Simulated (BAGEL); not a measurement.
# HF/x2c-SVPall (DC, density fitting with svp-jkfit) run of SCl2O2 (sulfuryl chloride)

What is the energy change on altering one bond length of SCl2O2 (sulfuryl chloride) at HF/x2c-SVPall (DC, density fitting with svp-jkfit)? 

The results are computed with BAGEL 1.2.2.

**The experiment to reproduce.**

NIST CCCBDB quotes, for the gas: dipole moment 1.81 D.

The results are compared with them further down.

### Step 1. Starting point

The species is SCl2O2 (5 atoms), meant as a singlet with charge 0. SMILES: `O=S(=O)(Cl)Cl`. The coordinates come from a PBE0-D4/def2-TZVP relaxation.

Bond lengths: O1–S2 1.415 Å, S2–O3 1.416 Å, S2–Cl4 2.013 Å, S2–Cl5 2.013 Å. Angles: O1–S2–O3 123.0°, O1–S2–Cl4 107.8°, O1–S2–Cl5 107.8°, O3–S2–Cl4 107.8°, O3–S2–Cl5 107.8°, Cl4–S2–Cl5 100.5°.

### Step 2. A single-point energy at HF/x2c-SVPall (DC, density fitting with svp-jkfit)

Input file input.json:

```json
{ "bagel": [

{
  "title": "molecule",
  "basis": "x2c-svpall.json",
  "df_basis": "svp-jkfit",
  "angstrom": "true",
  "finite_nucleus": "true",
  "geometry": [
    { "atom": "O", "xyz": [    0.866100,    0.300300,   -1.246600 ] },
    { "atom": "S", "xyz": [   -0.068500,    0.126800,   -0.197800 ] },
    { "atom": "O", "xyz": [   -1.381700,    0.653700,   -0.241000 ] },
    { "atom": "Cl", "xyz": [   -0.209600,   -1.845200,    0.179900 ] },
    { "atom": "Cl", "xyz": [    0.793700,    0.764400,    1.505600 ] }
  ]
},
{ "title": "hf" },
{ "title": "dhf", "gaunt": "false", "breit": "false", "pop": "true" }

]}
```

The basis set x2c-SVPall is read from a file made from the Basis Set Exchange's data (not shown).

Launch:

```console
BAGEL_NUM_THREADS=1 BAGEL input.json > input.out
```

What it wrote:

```text
* using 1 threads per process

  ===============================================================
  ===============================================================

  *** Geometry ***

  { "atom" : "O", "xyz" : [      1.636692,      0.567485,     -2.355733 ] },
  { "atom" : "S", "xyz" : [     -0.129446,      0.239617,     -0.373788 ] },
  { "atom" : "O", "xyz" : [     -2.611035,      1.235314,     -0.455424 ] },
  { "atom" : "Cl", "xyz" : [     -0.396087,     -3.486923,      0.339962 ] },
  { "atom" : "Cl", "xyz" : [      1.499876,      1.444507,      2.845172 ] },

  Number of auxiliary basis functions:      538

  Since a DF basis is specified, we compute 2- and 3-index integrals:
    o Being stored without compression. Storage requirement is 0.029 GB

  Number of basis functions:       82
  Number of electrons      :       66

    * METHOD: MOLECULE                             0.27

[... 15 lines left out ...]
    * Permanent dipole moment:
[... 16 lines left out ...]
imaginary part of energy is nonzero!! Perhaps Fock is not Hermite for some reasons -7.231042533e-12
[... 4 lines left out ...]
imaginary part of energy is nonzero!! Perhaps Fock is not Hermite for some reasons -1.890011327e-12
[... 4 lines left out ...]
imaginary part of energy is nonzero!! Perhaps Fock is not Hermite for some reasons -4.319582154e-12
[... 4 lines left out ...]
    * SCF iteration converged.
[... 1 line left out ...]
    * Permanent dipole moment: Dirac Hartree-Fock
           (   -0.254574,     0.470765,    -0.733603) a.u.
    * Printing out population analysis to dhf.log

    * METHOD: DHF                                 99.87

  ===============================================================
```

dhf.log:

```text
spatial MO 1 o_0:s      0.00000000
spatial MO 1 o_0:p     -0.00000000
spatial MO 1 o_0:d     -0.00000000
spatial MO 1 s_0:s     -0.00000136
spatial MO 1 s_0:p     -0.00001288
spatial MO 1 s_0:d     -0.00000007
spatial MO 1 o_1:s      0.00000000
spatial MO 1 o_1:p     -0.00000000
spatial MO 1 o_1:d     -0.00000000
spatial MO 1 cl_0:s      0.70515578
spatial MO 1 cl_0:p     -0.00000010
spatial MO 1 cl_0:d      0.00000000
spatial MO 1 cl_1:s      0.29485872
spatial MO 1 cl_1:p     -0.00000009
spatial MO 1 cl_1:d      0.00000000

spatial MO 1 Positive energy basis functions: 0.99629845
spatial MO 1 Negative energy basis functions: 0.00370155

[... 538 lines left out ...]
spatial MO 81 Positive energy basis functions: 0.99984760
spatial MO 81 Negative energy basis functions: 0.00015240

spatial MO 82 o_0:s      0.02066879
spatial MO 82 o_0:p     -0.00034625
spatial MO 82 o_0:d      0.46755531
spatial MO 82 s_0:s      0.00000005
spatial MO 82 s_0:p      0.01881708
spatial MO 82 s_0:d      0.00559999
spatial MO 82 o_1:s      0.02062018
spatial MO 82 o_1:p     -0.00033002
spatial MO 82 o_1:d      0.46648641
spatial MO 82 cl_0:s     -0.00000000
spatial MO 82 cl_0:p      0.00014798
spatial MO 82 cl_0:d      0.00031626
spatial MO 82 cl_1:s     -0.00000000
spatial MO 82 cl_1:p      0.00014795
spatial MO 82 cl_1:d      0.00031628

spatial MO 82 Positive energy basis functions: 0.99984369
spatial MO 82 Negative energy basis functions: 0.00015631
```

It took 1.7 min on 1 thread of AMD EPYC 7R43 (Zen 3), shared host; peak memory 1.2 GiB.

### Step 3. The distorted shape at the same level

Input file job.json:

```json
{ "bagel" : [

{
  "title" : "molecule",
  "basis" : "x2c-svpall.json",
  "df_basis" : "svp-jkfit",
  "angstrom" : true,
  "finite_nucleus" : true,
  "geometry" : [
    { "atom" : "O", "xyz" : [    0.650567,    0.140913,   -1.672416 ] },
    { "atom" : "S", "xyz" : [   -0.284033,   -0.032587,   -0.623616 ] },
    { "atom" : "O", "xyz" : [   -1.597233,    0.494313,   -0.666816 ] },
    { "atom" : "Cl", "xyz" : [   -0.425133,   -2.004587,   -0.245916 ] },
    { "atom" : "Cl", "xyz" : [    0.793700,    0.764400,    1.505600 ] }
  ]
},
{
  "title" : "hf"
},
{
  "title" : "dhf",
  "gaunt" : false,
  "breit" : false,
  "pop" : true
}

]}
```

The basis set x2c-SVPall is read from a file made from the Basis Set Exchange's data (not shown).

Launch:

```console
BAGEL_NUM_THREADS=1 BAGEL job.json > job.out
```

What it wrote:

```text
* using 1 threads per process

  ===============================================================
  ===============================================================

  *** Geometry ***

  { "atom" : "O", "xyz" : [      1.229393,      0.266287,     -3.160408 ] },
  { "atom" : "S", "xyz" : [     -0.536745,     -0.061581,     -1.178463 ] },
  { "atom" : "O", "xyz" : [     -3.018333,      0.934116,     -1.260100 ] },
  { "atom" : "Cl", "xyz" : [     -0.803385,     -3.788120,     -0.464714 ] },
  { "atom" : "Cl", "xyz" : [      1.499876,      1.444507,      2.845172 ] },

  Number of auxiliary basis functions:      538

  Since a DF basis is specified, we compute 2- and 3-index integrals:
    o Being stored without compression. Storage requirement is 0.029 GB

  Number of basis functions:       82
  Number of electrons      :       66

    * METHOD: MOLECULE                             0.26

[... 30 lines left out ...]
imaginary part of energy is nonzero!! Perhaps Fock is not Hermite for some reasons 2.485424762e-12
[... 6 lines left out ...]
imaginary part of energy is nonzero!! Perhaps Fock is not Hermite for some reasons 6.444289052e-12
[... 5 lines left out ...]
imaginary part of energy is nonzero!! Perhaps Fock is not Hermite for some reasons -1.015423634e-12
[... 5 lines left out ...]
imaginary part of energy is nonzero!! Perhaps Fock is not Hermite for some reasons 2.232317213e-12
[... 5 lines left out ...]
    * SCF iteration converged.
[... 1 line left out ...]
    * Permanent dipole moment: Dirac Hartree-Fock
           (    0.097444,     0.836160,    -0.075168) a.u.
    * Printing out population analysis to dhf.log

    * METHOD: DHF                                128.86

  ===============================================================
```

dhf.log:

```text
spatial MO 1 o_0:s      0.00000003
spatial MO 1 o_0:p      0.00000002
spatial MO 1 o_0:d     -0.00000000
spatial MO 1 s_0:s     -0.00001399
spatial MO 1 s_0:p     -0.00001167
spatial MO 1 s_0:d     -0.00000002
spatial MO 1 o_1:s      0.00000003
spatial MO 1 o_1:p      0.00000002
spatial MO 1 o_1:d     -0.00000000
spatial MO 1 cl_0:s      1.00002556
spatial MO 1 cl_0:p      0.00000000
spatial MO 1 cl_0:d      0.00000000
spatial MO 1 cl_1:s      0.00000001
spatial MO 1 cl_1:p      0.00000000
spatial MO 1 cl_1:d     -0.00000000

spatial MO 1 Positive energy basis functions: 0.99629841
spatial MO 1 Negative energy basis functions: 0.00370159

[... 538 lines left out ...]
spatial MO 81 Positive energy basis functions: 0.99984767
spatial MO 81 Negative energy basis functions: 0.00015233

spatial MO 82 o_0:s      0.01838385
spatial MO 82 o_0:p     -0.00003749
spatial MO 82 o_0:d      0.46729236
spatial MO 82 s_0:s      0.00000006
spatial MO 82 s_0:p      0.02267533
spatial MO 82 s_0:d      0.00641101
spatial MO 82 o_1:s      0.01833383
spatial MO 82 o_1:p     -0.00002265
spatial MO 82 o_1:d      0.46613150
spatial MO 82 cl_0:s     -0.00000000
spatial MO 82 cl_0:p      0.00008904
spatial MO 82 cl_0:d      0.00015131
spatial MO 82 cl_1:s      0.00000000
spatial MO 82 cl_1:p      0.00016763
spatial MO 82 cl_1:d      0.00042422

spatial MO 82 Positive energy basis functions: 0.99984388
spatial MO 82 Negative energy basis functions: 0.00015612
```

Wall time 2.2 min (1 thread of AMD EPYC 7R43 (Zen 3), shared host); peak memory 1.3 GiB.

### Step 4. What came out

Level: HF/x2c-SVPall (DC, density fitting with svp-jkfit).

| quantity | value |
| --- | --- |
| first shape: total energy | -1469.51388 Eh |
| first shape: dipole moment | 2.31 D |
| distorted shape: total energy | -1469.47147 Eh |
| distorted shape: dipole moment | 2.15 D |
| energy change with the S2–Cl5 bond stretched from 2.013 to 2.516 Å | 1.154 eV |

**Reading.** With the S2–Cl5 bond stretched from 2.013 to 2.516 Å the energy rises by 1.15 eV (27 kcal/mol). The first shape isn't relaxed at this level, so the change isn't measured from a minimum. The measured dipole moment is 1.81 D (NIST CCCBDB); the computed value is 0.50 D (28 %) too high.
